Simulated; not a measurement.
Question: HgSe (zinc blende, space group No. 216) is relaxed with PBEsol (plane waves, PAW). What lattice parameters of the conventional cell result?

Answer: a = 6.133 Å.

Question: Is it a metal or does it have a gap at this level?

Answer: No gap at this level.

Measured, for comparison: a (Å) 6.085 [room temperature; 293 K; as given in arXiv:0908.2634] against 6.133. The calculation is for a static lattice.

Space group F-43m (zinc blende). Symmetry was held in the PBEsol relaxation. Spin–orbit coupling is left out wherever it is not named.

Potentials: the later of the program's two PAW sets.
